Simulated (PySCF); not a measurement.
**C5H10: NMR shifts, electronic excitations and K edges in gas and solvents**

Aim: compute the NMR shifts, electronic excitations and K edges of C5H10 (`CCC1CC1`), and see what a dielectric continuum does where one was used.

Programs: PySCF 2.14.0, with density-fitted response routines of our own. Each step states its level of theory. These are calculated values for one molecule, in the gas phase or a continuum, unless marked as measured. Atoms are numbered from 0 throughout.

**What was measured.**

From Pretsch, Buehlmann, Badertscher, Structure Determination of Organic Compounds, 4th ed. (2009), for a solution: ¹³C shift of C2 against TMS 12.8 ppm; ¹³C shift of C3, C4 against TMS 4.1 ppm.

How close the calculation comes is told below.

## Step 1: The starting structure

15 atoms, charge 0, multiplicity 1; geometry from: GFN2-xTB.

Bonds of the start (Å): C0–C1 1.53, C1–C2 1.51, C2–C3 1.50, C3–C4 1.50, C4–C2 1.50, C0–H5 1.09, C0–H6 1.09, C0–H7 1.09, C1–H8 1.09, C1–H9 1.09, C2–H10 1.08, C3–H11 1.08, C3–H12 1.08, C4–H13 1.08, C4–H14 1.08.

## Step 2: Relaxing the molecule at PBE0-D3(BJ)/def2-SVP

The job: settings as JSON, then the geometry in Å.

```
{"job": {"xc": "PBE0", "basis": "def2-SVP", "d3": "d3bj", "grid": 1, "kind": "geom"}, "charge": 0, "multiplicity": 1}
C     -1.955568    -0.330308     0.211489
C     -0.821039     0.610482    -0.183899
C      0.441003    -0.153834    -0.507465
C      1.364743    -0.568918     0.597205
C      1.779907     0.502818    -0.365293
H     -2.853410     0.232059     0.457188
H     -2.189593    -1.009855    -0.604993
H     -1.668970    -0.922899     1.077311
H     -1.123067     1.200138    -1.054016
H     -0.622887     1.305083     0.635086
H      0.324910    -0.849632    -1.330355
H      1.847990    -1.532356     0.537281
H      1.114583    -0.272595     1.604928
H      2.547785     0.277146    -1.089516
H      1.809198     1.520660    -0.006863
```

Output:

```text
step   0  E = -196.15151208  max force = 0.015146
step   1  E = -196.15292389  max force = 0.002923
step   2  E = -196.15294654  max force = 0.000477
step   3  E = -196.15294834  max force = 0.000101
optimisation converged
```

Wall time 26 s (1 thread, shared host).

Relaxation path:

```csv
step,energy from step 0 (eV),largest force component (eV/Å)
0,0.0000,0.7788
1,-0.0384,0.1503
2,-0.0390,0.0245
3,-0.0391,0.0052
```

Distances of close pairs at the start and the end, largest changes first:

```csv
bond,before (Å),after (Å),change (Å)
C3–H12,1.080,1.095,+0.015
C4–H14,1.080,1.094,+0.015
C0–H6,1.088,1.102,+0.014
C0–H7,1.088,1.101,+0.014
C4–H13,1.079,1.093,+0.014
C3–H11,1.080,1.093,+0.014
C0–H5,1.088,1.101,+0.013
C2–H10,1.084,1.097,+0.013
```

The final coordinates are the input of the step that follows.

```csv
at the end point,value
point group (found at 0.08 Å tolerance),C1
"rotational constants (GHz, main isotopes)","11.947, 3.109, 2.806"
dipole moment (D),0.11
```

## Step 3: NMR shieldings: PBE0/pcSseg-1 in acetonitrile

The job: settings as JSON, then the geometry in Å.

```
{"job": {"kind": "nmr", "xc": "PBE0", "basis": "pcSseg-1", "solvent": "acetonitrile", "pop": true}, "charge": 0, "multiplicity": 1}
C     -2.066281    -0.348467     0.204703
C     -0.920553     0.572160    -0.187893
C      0.349219    -0.172172    -0.517648
C      1.288261    -0.587005     0.577465
C      1.686087     0.492299    -0.387905
H     -2.978490     0.217897     0.447068
H     -2.314893    -1.045156    -0.611821
H     -1.801882    -0.955828     1.084745
H     -1.216394     1.190279    -1.053769
H     -0.713930     1.282739     0.631674
H      0.249254    -0.881555    -1.348131
H      1.783898    -1.558839     0.507796
H      1.035653    -0.288765     1.599852
H      2.455973     0.268380    -1.130948
H      1.707507     1.523449    -0.022308
```

With the program's defaults for keys left out, this is: GIAO PBE0/pcSseg-1 NMR shielding, non-relativistic, IEF-PCM acetonitrile.

Output:

```text
coarse grid: 11632 points
cycle   1  E = -196.1889180558  dE =  4.370e-01  |g| = 3.601e-01  |ddm| = 3.190e+00
cycle   2  E = -196.1836952666  dE =  5.223e-03  |g| = 4.015e-01  |ddm| = 6.566e-01
cycle   3  E = -196.2262668231  dE = -4.257e-02  |g| = 2.122e-02  |ddm| = 3.492e-01
cycle   4  E = -196.2263265378  dE = -5.971e-05  |g| = 1.274e-02  |ddm| = 2.633e-02
cycle   5  E = -196.2263621472  dE = -3.561e-05  |g| = 3.348e-03  |ddm| = 1.175e-02
cycle   6  E = -196.2263647618  dE = -2.615e-06  |g| = 2.498e-04  |ddm| = 2.517e-03
final grid: 109760 points
cycle   7  E = -196.2568475054  dE = -3.232e-05  |g| = 7.540e-03  |ddm| = 2.504e-02
cycle   8  E = -196.2568431367  dE =  4.369e-06  |g| = 8.692e-03  |ddm| = 1.375e-02
cycle   9  E = -196.2568627079  dE = -1.957e-05  |g| = 3.122e-04  |ddm| = 7.193e-03
cycle  10  E = -196.2568627240  dE = -1.614e-08  |g| = 1.703e-04  |ddm| = 3.867e-04
cycle  11  E = -196.2568627308  dE = -6.802e-09  |g| = 2.135e-05  |ddm| = 1.370e-04
cycle  12  E = -196.2568627309  dE = -9.931e-11  |g| = 4.171e-06  |ddm| = 2.277e-05
converged SCF energy = -196.2568627309

GIAO shielding tensors (ppm)
atom      isotropic    diamagn.    paramagn.     s11        s22        s33       span
  0 C      169.383     246.563     -77.179    157.617    163.969    186.564     28.947
  1 C      153.869     245.445     -91.576    136.892    152.005    172.710     35.817
  2 C      170.829     249.717     -78.887    139.834    157.065    215.589     75.755
  3 C      179.515     252.340     -72.825    147.433    174.500    216.611     69.178
  4 C      179.440     253.777     -74.337    150.756    173.613    213.951     63.195
  5 H       30.159      27.963       2.196     25.572     27.111     37.793     12.222
  6 H       30.238      29.226       1.012     26.248     28.152     36.315     10.067
  7 H       30.233      29.967       0.266     25.597     29.590     35.512      9.916
  8 H       29.329      30.170      -0.841     23.767     28.723     35.497     11.730
  9 H       31.024      31.430      -0.406     25.856     30.944     36.272     10.416
 10 H       30.731      32.054      -1.323     24.119     28.490     39.583     15.464
 11 H       30.822      30.611       0.211     25.240     26.267     40.961     15.721
 12 H       31.265      31.412      -0.147     26.174     28.115     39.507     13.333
 13 H       30.782      30.351       0.431     24.934     26.376     41.037     16.103
 14 H       31.181      31.249      -0.069     25.356     28.475     39.712     14.355
```

Run time: 19 s. Hardware: 1 thread, shared host.

The references, computed at this level on geometries of the same kind, shield at (ppm): ¹H TMS 31.24, ¹³C TMS 185.5. Their shielding less the atom's gives the shift. The references are single molecules in the same continuum. Atoms listed in one row are averaged.

```csv
atoms,environment,σ (ppm),δ (ppm),measured
C1,sp3 CH2,153.9,31.6,–
C0,methyl carbon,169.4,16.1,–
C2,three-membered-ring carbon,170.8,14.6,12.8
"C3, C4",three-membered-ring carbon,179.5,6.0,4.1
"H8, H9",hydrogen on an sp3 CH2,30.18,1.06,–
"H5, H6, H7",hydrogen on a methyl carbon,30.21,1.03,–
H10,hydrogen on a three-membered-ring carbon,30.73,0.51,–
"H11, H13",hydrogen on a three-membered-ring carbon,30.80,0.44,–
"H12, H14",hydrogen on a three-membered-ring carbon,31.22,0.02,–
```

Measured values: solution, not stated per compound (mostly CDCl3 or CCl4); Pretsch, Buehlmann, Badertscher, Structure Determination of Organic Compounds, 4th ed. (2009), against TMS.

Charges from the same density, by scheme (e):

```csv
atoms,Mulliken,IAO,Hirshfeld,ESP fit
C0,-0.29,-0.41,-0.12,-0.26
C1,-0.20,-0.24,-0.06,-0.06
C2,-0.31,-0.13,-0.04,-0.06
"C3, C4",-0.23,-0.30,-0.10,-0.36
```

Mayer bond orders: C0–C1 1.05, C1–C2 1.01, C2–C3 0.94, C3–C4 0.98, C4–C2 0.96.

Ring of atoms C2, C3, C4: NICS(0) -43.8, NICS(1) -8.7, NICS(1)zz -22.6 ppm (means of both faces).

In rings of three or four atoms NICS is ruled by the nearby σ bonds, so it says little on aromaticity.

## Step 4: NMR shieldings: PBE0/pcSseg-1 in chloroform

Settings changed since step 3:

```diff
@@ -1,2 +1,2 @@
-{"job": {"kind": "nmr", "xc": "PBE0", "basis": "pcSseg-1", "solvent": "acetonitrile", "pop": true}, "charge": 0, "multiplicity": 1}
+{"job": {"kind": "nmr", "xc": "PBE0", "basis": "pcSseg-1", "solvent": "chloroform", "pop": false}, "charge": 0, "multiplicity": 1}
 C     -2.066281    -0.348467     0.204703
```

Level: GIAO PBE0/pcSseg-1 NMR shielding, non-relativistic, IEF-PCM chloroform.

Output:

```text
coarse grid: 11632 points
cycle   1  E = -196.1879593734  dE =  4.379e-01  |g| = 3.620e-01  |ddm| = 3.190e+00
cycle   2  E = -196.1820169697  dE =  5.942e-03  |g| = 4.068e-01  |ddm| = 6.658e-01
cycle   3  E = -196.2257217936  dE = -4.370e-02  |g| = 2.236e-02  |ddm| = 3.575e-01
cycle   4  E = -196.2257878977  dE = -6.610e-05  |g| = 1.349e-02  |ddm| = 2.827e-02
cycle   5  E = -196.2258280794  dE = -4.018e-05  |g| = 3.447e-03  |ddm| = 1.260e-02
cycle   6  E = -196.2258308402  dE = -2.761e-06  |g| = 2.971e-04  |ddm| = 2.675e-03
final grid: 109760 points
cycle   7  E = -196.2563202769  dE = -3.216e-05  |g| = 7.576e-03  |ddm| = 2.506e-02
cycle   8  E = -196.2563155662  dE =  4.711e-06  |g| = 8.796e-03  |ddm| = 1.390e-02
cycle   9  E = -196.2563356006  dE = -2.003e-05  |g| = 3.329e-04  |ddm| = 7.346e-03
cycle  10  E = -196.2563356195  dE = -1.897e-08  |g| = 1.739e-04  |ddm| = 4.125e-04
cycle  11  E = -196.2563356266  dE = -7.074e-09  |g| = 2.250e-05  |ddm| = 1.414e-04
cycle  12  E = -196.2563356267  dE = -1.087e-10  |g| = 4.869e-06  |ddm| = 2.432e-05
converged SCF energy = -196.2563356267

GIAO shielding tensors (ppm)
atom      isotropic    diamagn.    paramagn.     s11        s22        s33       span
  0 C      169.192     246.434     -77.242    157.462    163.832    186.282     28.821
  1 C      153.619     245.374     -91.756    136.531    151.867    172.459     35.928
  2 C      170.660     249.678     -79.018    139.798    156.911    215.272     75.474
  3 C      179.159     252.200     -73.042    147.001    174.249    216.225     69.224
  4 C      179.088     253.657     -74.569    150.322    173.366    213.577     63.255
  5 H       30.174      27.967       2.207     25.599     27.135     37.788     12.189
  6 H       30.250      29.218       1.032     26.266     28.167     36.315     10.049
  7 H       30.218      29.933       0.284     25.588     29.577     35.488      9.900
  8 H       29.321      30.158      -0.837     23.779     28.715     35.469     11.690
  9 H       31.063      31.457      -0.393     25.912     30.988     36.291     10.379
 10 H       30.764      32.073      -1.309     24.158     28.547     39.586     15.429
 11 H       30.832      30.620       0.212     25.257     26.312     40.926     15.668
 12 H       31.292      31.423      -0.130     26.215     28.175     39.487     13.273
 13 H       30.792      30.368       0.424     24.954     26.421     41.000     16.046
 14 H       31.200      31.260      -0.059     25.387     28.527     39.688     14.301
```

Run time: 14 s. Hardware: 1 thread, shared host.

In short: δ C1 31.5, C0 16.0, C2 14.5, C3 6.0, H8 1.05, H5 1.03 ppm (means over like atoms).

## Step 5: Nuclear shieldings: PBE0/pcSseg-1 in dimethylsulfoxide

Settings changed since step 4:

```diff
@@ -1,2 +1,2 @@
-{"job": {"kind": "nmr", "xc": "PBE0", "basis": "pcSseg-1", "solvent": "chloroform", "pop": false}, "charge": 0, "multiplicity": 1}
+{"job": {"kind": "nmr", "xc": "PBE0", "basis": "pcSseg-1", "solvent": "dimethylsulfoxide", "pop": false}, "charge": 0, "multiplicity": 1}
 C     -2.066281    -0.348467     0.204703
```

Level: GIAO PBE0/pcSseg-1 NMR shielding, non-relativistic, IEF-PCM dimethylsulfoxide.

Output:

```text
coarse grid: 11632 points
cycle   1  E = -196.1889570703  dE =  4.370e-01  |g| = 3.600e-01  |ddm| = 3.190e+00
cycle   2  E = -196.1837629268  dE =  5.194e-03  |g| = 4.013e-01  |ddm| = 6.563e-01
cycle   3  E = -196.2262895289  dE = -4.253e-02  |g| = 2.118e-02  |ddm| = 3.489e-01
cycle   4  E = -196.2263490009  dE = -5.947e-05  |g| = 1.271e-02  |ddm| = 2.625e-02
cycle   5  E = -196.2263844349  dE = -3.543e-05  |g| = 3.344e-03  |ddm| = 1.172e-02
cycle   6  E = -196.2263870435  dE = -2.609e-06  |g| = 2.481e-04  |ddm| = 2.511e-03
final grid: 109760 points
cycle   7  E = -196.2568695031  dE = -3.233e-05  |g| = 7.539e-03  |ddm| = 2.504e-02
cycle   8  E = -196.2568651481  dE =  4.355e-06  |g| = 8.688e-03  |ddm| = 1.374e-02
cycle   9  E = -196.2568847007  dE = -1.955e-05  |g| = 3.114e-04  |ddm| = 7.187e-03
cycle  10  E = -196.2568847167  dE = -1.603e-08  |g| = 1.702e-04  |ddm| = 3.858e-04
cycle  11  E = -196.2568847235  dE = -6.792e-09  |g| = 2.131e-05  |ddm| = 1.369e-04
cycle  12  E = -196.2568847236  dE = -9.777e-11  |g| = 4.146e-06  |ddm| = 2.273e-05
converged SCF energy = -196.2568847236

GIAO shielding tensors (ppm)
atom      isotropic    diamagn.    paramagn.     s11        s22        s33       span
  0 C      169.391     246.568     -77.177    157.623    163.974    186.576     28.953
  1 C      153.880     245.448     -91.569    136.908    152.011    172.720     35.812
  2 C      170.836     249.718     -78.882    139.835    157.071    215.602     75.767
  3 C      179.530     252.346     -72.816    147.452    174.510    216.628     69.176
  4 C      179.454     253.782     -74.327    150.774    173.623    213.966     63.192
  5 H       30.158      27.962       2.196     25.570     27.110     37.793     12.223
  6 H       30.238      29.227       1.011     26.247     28.151     36.315     10.068
  7 H       30.234      29.968       0.266     25.597     29.591     35.513      9.916
  8 H       29.330      30.170      -0.841     23.767     28.724     35.498     11.731
  9 H       31.022      31.429      -0.407     25.854     30.942     36.271     10.417
 10 H       30.729      32.053      -1.324     24.118     28.488     39.583     15.465
 11 H       30.822      30.611       0.211     25.239     26.265     40.962     15.723
 12 H       31.264      31.412      -0.147     26.172     28.113     39.508     13.336
 13 H       30.782      30.350       0.432     24.933     26.374     41.038     16.105
 14 H       31.180      31.249      -0.069     25.355     28.472     39.713     14.358
```

Run time: 14 s. Hardware: 1 thread, shared host.

This run: δ C1 31.6, C0 16.1, C2 14.6, C3 6.0, H8 1.06, H5 1.03 ppm (means over like atoms).

## Step 6: Shielding tensors: WP04/pcSseg-1 in chloroform

Settings changed since step 5:

```diff
@@ -1,2 +1,2 @@
-{"job": {"kind": "nmr", "xc": "PBE0", "basis": "pcSseg-1", "solvent": "dimethylsulfoxide", "pop": false}, "charge": 0, "multiplicity": 1}
+{"job": {"kind": "nmr", "xc": "WP04", "basis": "pcSseg-1", "solvent": "chloroform", "pop": false}, "charge": 0, "multiplicity": 1}
 C     -2.066281    -0.348467     0.204703
```

Level: GIAO WP04/pcSseg-1 NMR shielding, non-relativistic, IEF-PCM chloroform.

Output:

```text
coarse grid: 11632 points
cycle   1  E = -201.5958340822  dE =  3.191e-01  |g| = 6.202e-01  |ddm| = 3.302e+00
cycle   2  E = -201.5368773851  dE =  5.896e-02  |g| = 7.806e-01  |ddm| = 1.161e+00
cycle   3  E = -201.7011564981  dE = -1.643e-01  |g| = 4.293e-02  |ddm| = 6.987e-01
cycle   4  E = -201.7014326204  dE = -2.761e-04  |g| = 2.397e-02  |ddm| = 5.478e-02
cycle   5  E = -201.7015627830  dE = -1.302e-04  |g| = 5.518e-03  |ddm| = 2.060e-02
cycle   6  E = -201.7015697645  dE = -6.981e-06  |g| = 8.328e-04  |ddm| = 4.542e-03
final grid: 109760 points
cycle   7  E = -201.7488056829  dE = -5.767e-05  |g| = 7.996e-03  |ddm| = 2.995e-02
cycle   8  E = -201.7487957657  dE =  9.917e-06  |g| = 1.015e-02  |ddm| = 1.456e-02
cycle   9  E = -201.7488226316  dE = -2.687e-05  |g| = 3.335e-04  |ddm| = 8.209e-03
cycle  10  E = -201.7488226428  dE = -1.127e-08  |g| = 2.514e-04  |ddm| = 4.769e-04
cycle  11  E = -201.7488226576  dE = -1.476e-08  |g| = 3.446e-05  |ddm| = 1.968e-04
cycle  12  E = -201.7488226578  dE = -2.534e-10  |g| = 7.910e-06  |ddm| = 3.171e-05
converged SCF energy = -201.7488226578

GIAO shielding tensors (ppm)
atom      isotropic    diamagn.    paramagn.     s11        s22        s33       span
  0 C      155.472     247.216     -91.744    144.527    149.858    172.031     27.504
  1 C      140.525     247.490    -106.965    125.242    137.728    158.606     33.363
  2 C      157.078     251.653     -94.574    125.064    143.509    202.661     77.597
  3 C      165.703     254.030     -88.327    133.562    159.792    203.754     70.193
  4 C      165.565     255.325     -89.760    136.168    159.166    201.360     65.192
  5 H       30.516      27.980       2.536     26.433     27.687     37.429     10.996
  6 H       30.550      29.861       0.689     26.933     28.649     36.068      9.135
  7 H       30.528      31.092      -0.565     26.251     29.950     35.382      9.131
  8 H       29.752      30.698      -0.946     24.690     29.182     35.382     10.692
  9 H       31.271      32.803      -1.533     26.515     31.227     36.070      9.555
 10 H       31.063      33.149      -2.086     24.872     29.227     39.091     14.219
 11 H       31.141      31.064       0.077     25.968     27.192     40.262     14.294
 12 H       31.505      32.623      -1.117     26.707     28.871     38.938     12.231
 13 H       31.107      30.517       0.591     25.690     27.295     40.337     14.647
 14 H       31.435      32.080      -0.646     25.982     29.177     39.145     13.164
```

Wall time 15 s (1 thread, shared host).

Key values: δ C1 32.6, C0 17.6, C2 16.0, C3 7.5, H8 1.04, H5 1.02 ppm (means over like atoms).

## Step 7: Shielding tensors: wB97X-D/pcSseg-1 in chloroform

Settings changed since step 6:

```diff
@@ -1,2 +1,2 @@
-{"job": {"kind": "nmr", "xc": "WP04", "basis": "pcSseg-1", "solvent": "chloroform", "pop": false}, "charge": 0, "multiplicity": 1}
+{"job": {"kind": "nmr", "xc": "wB97X-D", "basis": "pcSseg-1", "solvent": "chloroform", "pop": false}, "charge": 0, "multiplicity": 1}
 C     -2.066281    -0.348467     0.204703
```

Method: GIAO wB97X-D/pcSseg-1 NMR shielding, non-relativistic, IEF-PCM chloroform.

Output:

```text
coarse grid: 11632 points
cycle   1  E = -196.3857272993  dE =  6.653e-01  |g| = 2.250e-01  |ddm| = 3.167e+00
cycle   2  E = -196.3968293701  dE = -1.110e-02  |g| = 1.380e-01  |ddm| = 2.971e-01
cycle   3  E = -196.4015436847  dE = -4.714e-03  |g| = 2.525e-02  |ddm| = 1.143e-01
cycle   4  E = -196.4017205319  dE = -1.768e-04  |g| = 4.586e-03  |ddm| = 2.759e-02
cycle   5  E = -196.4017251274  dE = -4.595e-06  |g| = 1.646e-03  |ddm| = 4.861e-03
final grid: 109760 points
cycle   6  E = -196.4360198216  dE = -1.946e-04  |g| = 4.275e-03  |ddm| = 4.391e-02
cycle   7  E = -196.4360239502  dE = -4.129e-06  |g| = 2.924e-03  |ddm| = 9.786e-03
cycle   8  E = -196.4360259267  dE = -1.976e-06  |g| = 4.571e-04  |ddm| = 2.327e-03
cycle   9  E = -196.4360260115  dE = -8.485e-08  |g| = 1.212e-04  |ddm| = 1.182e-03
cycle  10  E = -196.4360260154  dE = -3.917e-09  |g| = 4.176e-05  |ddm| = 1.863e-04
cycle  11  E = -196.4360260160  dE = -5.585e-10  |g| = 6.767e-06  |ddm| = 7.920e-05
converged SCF energy = -196.4360260160

GIAO shielding tensors (ppm)
atom      isotropic    diamagn.    paramagn.     s11        s22        s33       span
  0 C      169.106     246.234     -77.128    157.453    164.066    185.799     28.346
  1 C      154.542     245.473     -90.932    137.616    152.994    173.016     35.400
  2 C      171.113     250.363     -79.250    140.527    157.604    215.209     74.682
  3 C      179.221     252.502     -73.281    147.332    174.067    216.263     68.932
  4 C      179.114     253.801     -74.686    150.497    173.210    213.637     63.140
  5 H       30.299      28.021       2.278     25.735     27.257     37.905     12.170
  6 H       30.346      29.328       1.018     26.355     28.285     36.399     10.044
  7 H       30.329      30.101       0.228     25.688     29.697     35.601      9.913
  8 H       29.507      30.313      -0.806     23.991     28.882     35.648     11.657
  9 H       31.197      31.718      -0.522     26.055     31.102     36.433     10.378
 10 H       30.902      32.243      -1.341     24.324     28.683     39.700     15.376
 11 H       30.949      30.727       0.222     25.414     26.409     41.024     15.610
 12 H       31.387      31.658      -0.271     26.308     28.261     39.592     13.284
 13 H       30.910      30.426       0.483     25.109     26.513     41.107     15.998
 14 H       31.292      31.413      -0.120     25.502     28.580     39.795     14.294
```

It took 18 s on 1 thread, shared host.

This run: δ C1 30.7, C0 16.2, C2 14.2, C3 6.1, H5 1.04, H8 1.01 ppm (means over like atoms).

[end of part 1 of 2]
